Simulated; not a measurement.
**SiO (singlet): correlated methods under varied settings at distance Si1–O2 = 1.225 Å**

What do other methods and options give for SiO (singlet) at this geometry, and how long do they take?

The runs use an electronic-structure code, Gaussian basis; the settings change from run to run.

24 further runs of the same task are left out: 3 for a known fault of the program, 17 that didn't finish, 4 set aside as unsound or not needed.

## Step 1: What is computed

The geometry derives from a PBE0/def2-TZVP stationary point (not a proven minimum). One bond is set to the value named and the two fragments are kept rigid.

2 atoms, charge 0, spin multiplicity 1.

Atoms are counted from 1 here; the program's logs count them from 0.

Bond lengths: Si1–O2 1.225 Å.

Coordinates:

```
Si    0.00000    0.00000    0.00000
O     0.00000    0.00000    1.22500
```

## Step 2: BCCD on RHF/6-31G

in.yaml

```yaml
crystal:
  periodic: [false, false, false]
  atoms:
    - {symbol: Si, position_ang: [0.000000, 0.000000, 0.000000]}
    - {symbol: O, position_ang: [0.000000, 0.000000, 1.225000]}
basis:
  gaussian: {orbitals: 6-31G, point_charges: [{charge: 0.50, position_ang: [2.615, -0.725, -0.141]}]}
magnetization: {spin_polarized: false}
correlation: {method: bccd, electrons: outside_noble_gas}
scf: {lower_state_search: light}
output: {forces: true}
```

On the command line:

```
$ dft run in.yaml --threads 1 --pin off --events-out ev --progress --plain --max-ram 2393MiB
```

Output, shortened:

```text
Functional definition: HF
  name "HF"
  cite "Fock, Z. Phys. 61, 126 (1930) doi:10.1007/BF01340294"
  parent pbe
[...]
220 factors; integrals over basis functions are off by at most 9.3e-5 eV
[...]
mean field -9890.90963075 eV, -363.4842246307 hartree, gradient 1.2e-6 eV, S^2 0.000000; 0 other end points of the search recorded, 0 dependent functions left out
6 core orbitals not correlated: weight in the atoms' cores, before any rotation towards them, 0.999 or more for the frozen orbitals, at most 0.000 for the correlated occupied ones
reference -9890.90963075 eV, -363.4842246307 hartree; 5, 5 occupied and 11, 11 virtual orbitals, 220 factors
second order -4.66286936 eV of doubles, -0.00000000 eV of singles
cycle   1  -4.34535499 eV  change    3.2e-1 eV  update   9.8e-2
[...]
cycle  10  -4.62659053 eV  change    3.0e-7 eV  update   4.3e-6
[...]
Total energy: -9895.53622128 eV, -363.6542486966 hartree
Atom 0 at     0.000000     0.000000     0.000000 Å, force    -0.208568     0.057825   -48.603858 eV/Å
Atom 1 at     0.000000     0.000000     1.225000 Å, force     0.075673    -0.020980    48.575575 eV/Å
Dipole moment:    -0.201796     0.055947    -0.467984 e Å
```

Run time: 0.21 s. Hardware: 1 thread of Arm Neoverse V2, shared host.

From the report: correlation -4.6266 eV; largest double amplitude 0.06.

## Step 3: BCCD on UHF/6-31G

in.yaml

```yaml
crystal:
  periodic: [false, false, false]
  atoms:
    - {symbol: Si, position_ang: [0.000000, 0.000000, 0.000000]}
    - {symbol: O, position_ang: [0.000000, 0.000000, 1.225000]}
basis:
  gaussian: {orbitals: 6-31G}
magnetization: {spin_polarized: true, initial_magnetization: 0}
correlation: {method: bccd, electrons: all}
output: {forces: true}
```

The command is unchanged.

Output, shortened:

```text
Functional definition: HF
  name "HF"
  cite "Fock, Z. Phys. 61, 126 (1930) doi:10.1007/BF01340294"
  parent pbe
[...]
220 factors; integrals over basis functions are off by at most 9.3e-5 eV
[...]
mean field -9891.11630454 eV, -363.4918197522 hartree, gradient 2.5e-6 eV, S^2 0.000000; 0 other end points of the search recorded, 0 dependent functions left out
reference -9891.11630454 eV, -363.4918197522 hartree; 11, 11 occupied and 11, 11 virtual orbitals, 220 factors
second order -4.71718883 eV of doubles, -0.00000000 eV of singles
cycle   1  -4.41949304 eV  change    3.0e-1 eV  update   9.5e-2
[...]
cycle  10  -4.68793249 eV  change    6.3e-7 eV  update   1.3e-6
[...]
Total energy: -9895.80423703 eV, -363.6640980937 hartree
Atom 0 at     0.000000     0.000000     0.000000 Å, force    -0.000000    -0.000000   -48.703829 eV/Å
Atom 1 at     0.000000     0.000000     1.225000 Å, force    -0.000000     0.000000    48.703829 eV/Å
Dipole moment:    -0.000000    -0.000000    -0.492668 e Å
```

Wall time 0.78 s (1 thread of Arm Neoverse V2, shared host).

From the report: ⟨S²⟩ of the determinant 0.000 (pure singlet: 0.00); correlation -4.6879 eV; largest double amplitude 0.06.

## Step 4: MP2 on RHF/6-31G

in.yaml

```yaml
crystal:
  periodic: [false, false, false]
  atoms:
    - {symbol: Si, position_ang: [0.000000, 0.000000, 0.000000]}
    - {symbol: O, position_ang: [0.000000, 0.000000, 1.225000]}
basis:
  gaussian: {orbitals: 6-31G, point_charges: [{charge: 0.50, position_ang: [3.354, 0.368, -0.386]}]}
magnetization: {spin_polarized: false}
correlation: {method: mp2, electrons: all}
output: {forces: true}
```

Launched as before.

Output:

```text
Functional definition: HF
  name "HF"
  cite "Fock, Z. Phys. 61, 126 (1930) doi:10.1007/BF01340294"
  parent pbe
  exchange = exact_x
  correlation = 0
220 factors; integrals over basis functions are off by at most 9.3e-5 eV
mean field evaluation 1: about -9886.5221 eV, gradient 4.6e1 eV
mean field evaluation 2: about -9886.5409 eV, gradient 4.6e1 eV
mean field evaluation 4: about -9890.9711 eV, gradient 1.4e0 eV
mean field evaluation 8: about -9890.9836 eV, gradient 3.1e-5 eV
mean field -9890.98358356 eV, -363.4869423465 hartree, gradient 1.1e-6 eV, S^2 0.000000; 0 other end points of the search recorded, 0 dependent functions left out
reference -9890.98358356 eV, -363.4869423465 hartree; 11, 11 occupied and 11, 11 virtual orbitals, 220 factors
second order -4.75263973 eV of doubles, -0.00000000 eV of singles
the calculation of the forces begins
Total energy: -9895.73622329 eV, -363.6615986351 hartree
Atom 0 at     0.000000     0.000000     0.000000 Å, force    -0.111649    -0.012250   -49.457789 eV/Å
Atom 1 at     0.000000     0.000000     1.225000 Å, force     0.055092     0.006045    49.444177 eV/Å
Dipole moment:    -0.135500    -0.014867    -0.409886 e Å
```

Run time: 0.15 s. Hardware: 1 thread of Arm Neoverse V2, shared host.

## Step 5: CCSD/6-31G

in.yaml

```yaml
crystal:
  periodic: [false, false, false]
  atoms:
    - {symbol: Si, position_ang: [0.000000, 0.000000, 0.000000]}
    - {symbol: O, position_ang: [0.000000, 0.000000, 1.225000]}
basis:
  gaussian: {orbitals: 6-31G}
magnetization: {spin_polarized: false}
hamiltonian: {xc: {name: PBE0}, pseudopotentials: {relativity: none}}
correlation: {method: ccsd, electrons: valence, diis_vectors: 12}
output: {forces: true}
```

Launched as before.

Output, shortened:

```text
Functional definition: PBE0
  name "PBE0"
  cite "Adamo & Barone, J. Chem. Phys. 110, 6158 (1999) doi:10.1063/1.478522"
  cite "Perdew, Burke & Ernzerhof, Phys. Rev. Lett. 77, 3865 (1996) doi:10.1103/PhysRevLett.77.3865"
  parent pbe
[...]
220 factors; integrals over basis functions are off by at most 9.3e-5 eV
[...]
mean field -9910.64700693 eV, -364.2095598270 hartree, gradient 1.4e-6 eV, S^2 0.000000; 0 other end points of the search recorded, 0 dependent functions left out
6 core orbitals not correlated: weight in the atoms' cores, before any rotation towards them, 0.999 or more for the frozen orbitals, at most 0.000 for the correlated occupied ones
reference -9890.89975298 eV, -363.4838616295 hartree; 5, 5 occupied and 11, 11 virtual orbitals, 220 factors
second order -4.89513031 eV of doubles, -0.16043125 eV of singles
cycle   1  -4.45616092 eV  change    5.9e-1 eV  update   1.1e-1
[...]
cycle   9  -4.76323510 eV  change    3.1e-6 eV  update   4.7e-6
[...]
Total energy: -9895.66298808 eV, -363.6589072907 hartree
Atom 0 at     0.000000     0.000000     0.000000 Å, force    -0.000000    -0.000000   -48.627590 eV/Å
Atom 1 at     0.000000     0.000000     1.225000 Å, force     0.000000     0.000000    48.627590 eV/Å
Dipole moment:     0.000000     0.000000    -0.491066 e Å
```

It took 0.6 s on 1 thread of Arm Neoverse V2, shared host.

From the report: correlation -4.7632 eV; T1 0.009; largest double amplitude 0.06. The orbitals are Kohn-Sham ones, so correlation energy and T1 don't compare with those on Hartree-Fock orbitals.

## Step 6: NEVPT4(SD)(2,4)/6-31G

in.yaml

```yaml
crystal:
  periodic: [false, false, false]
  atoms:
    - {symbol: Si, position_ang: [0.000000, 0.000000, 0.000000]}
    - {symbol: O, position_ang: [0.000000, 0.000000, 1.225000]}
basis:
  gaussian: {orbitals: 6-31G}
hamiltonian: {pseudopotentials: {relativity: scalar}}
correlation: {method: fic_nevpt4_sd, electrons: outside_noble_gas, active_space: {window: {electrons: 2, orbitals: 4}, states: [{multiplicity: 1, weights: [0.5, 0.5]}]}}
```

Same command.

Output, shortened:

```text
Functional definition: HF
  name "HF"
  cite "Fock, Z. Phys. 61, 126 (1930) doi:10.1007/BF01340294"
  parent pbe
[...]
398 factors; integrals over basis functions are off by at most 4.9e-8 eV
[...]
mean field -9907.32053084 eV, -364.0873140853 hartree, gradient 1.3e-6 eV, S^2 0.000000; 0 other end points of the search recorded, 0 dependent functions left out
reference -9907.32053084 eV, -364.0873140853 hartree; 11, 11 occupied and 11, 11 virtual orbitals, 398 factors
state -9907.23431884 eV, -364.0841458527 hartree
state -9900.85512700 eV, -363.8497148766 hartree
state -9907.23431884 eV, -364.0841458527 hartree; corrected -9912.01430395 eV, -364.2598070656 hartree
state -9900.85512700 eV, -363.8497148766 hartree; corrected -9905.28976726 eV, -364.0126849002 hartree
state -9907.53247168 eV, -364.0951027676 hartree
state -9900.22928308 eV, -363.8267155367 hartree
state -9907.53247168 eV, -364.0951027676 hartree; corrected -9911.98083915 eV, -364.2585772567 hartree
state -9900.22928308 eV, -363.8267155367 hartree; corrected -9905.40252077 eV, -364.0168285154 hartree
state -9907.53247168 eV, -364.0951027676 hartree; corrected -9911.98083915 eV, -364.2585772567 hartree
state -9900.22928308 eV, -363.8267155367 hartree; corrected -9905.40252077 eV, -364.0168285154 hartree
WARN: the results are in doubt because another end's mean lies 0.164 eV lower, and its corrected mean 0.040 eV higher
Total energy: -9908.69167996 eV, -364.1377028860 hartree
Relativity: scalar
In doubt: another end's mean lies 0.164 eV lower, and its corrected mean 0.040 eV higher
```

It took 1.5 s on 1 thread of Arm Neoverse V2, shared host.

From the report: 8 determinants; active occupations (of the averaged states) 1.48, 0.50, 0.01, 0.01. The program marks this result as in doubt; its last lines say why.

## Step 7: BCCD on RHF/x2c-TZVPPall

in.yaml

```yaml
crystal:
  periodic: [false, false, false]
  atoms:
    - {symbol: Si, position_ang: [0.000000, 0.000000, 0.000000]}
    - {symbol: O, position_ang: [0.000000, 0.000000, 1.225000]}
basis:
  gaussian: {orbitals: x2c-TZVPPall}
magnetization: {spin_polarized: false}
correlation: {method: bccd, electrons: outside_noble_gas}
accuracy: high
```

The command is unchanged.

Output, shortened:

```text
Functional definition: HF
  name "HF"
  cite "Fock, Z. Phys. 61, 126 (1930) doi:10.1007/BF01340294"
  parent pbe
[...]
1005 factors; integrals over basis functions are off by at most 3.8e-9 eV
[...]
mean field -9914.60215282 eV, -364.3549087575 hartree, gradient 1.3e-8 eV, S^2 0.000000; 0 other end points of the search recorded, 0 dependent functions left out
6 core orbitals not correlated: weight in the atoms' cores, before any rotation towards them, 0.999 or more for the frozen orbitals, at most 0.001 for the correlated occupied ones
reference -9914.60215282 eV, -364.3549087575 hartree; 5, 5 occupied and 62, 62 virtual orbitals, 1005 factors
second order -8.32995262 eV of doubles, -0.00000000 eV of singles
cycle   1  -8.33028392 eV  change   -3.3e-4 eV  update   7.8e-2
[...]
cycle  21  -8.59835563 eV  change   3.4e-10 eV  update  3.2e-10
Total energy: -9923.20050846 eV, -364.6708924989 hartree
Relativity: scalar
```

It took 2.1 s on 1 thread of Arm Neoverse V2, shared host; peak memory 0.27 GiB.

From the report: correlation -8.5984 eV; largest double amplitude 0.08.

## Step 8: The runs in one table

 † marks a result that the program doubts.

| level | correlated | functions | energy (eV) | time |
| --- | --- | --- | --- | --- |
| BCCD on RHF/6-31G (beside a point charge) | outside noble gas | 22 | -9895.5362 | 0.21 s |
| BCCD on UHF/6-31G | all | 22 | -9895.8042 | 0.78 s |
| MP2 on RHF/6-31G (beside a point charge) | all | 22 | -9895.7362 | 0.15 s |
| CCSD/6-31G (on PBE0 orbitals) | valence | 22 | -9895.6630 | 0.6 s |
| NEVPT4(SD)(2,4)/6-31G (mean of several states, relativity set) † | outside noble gas | 22 | -9908.6917 | 1.5 s |
| BCCD on RHF/x2c-TZVPPall | outside noble gas | 73 | -9923.2005 | 2.1 s |

## Step 9: Summary of results

| quantity | value |
| --- | --- |
| runs | 6 |
| quickest | MP2 on RHF/6-31G (beside a point charge), 0.15 s |
| slowest | BCCD on RHF/x2c-TZVPPall, 2.1 s |

In words: Total energies in different bases, with other cores or another treatment of relativity can't be set against each other. BCCD on RHF/x2c-TZVPPall took 14 times as long as MP2 on RHF/6-31G (beside a point charge); the jobs differ in more than the method.
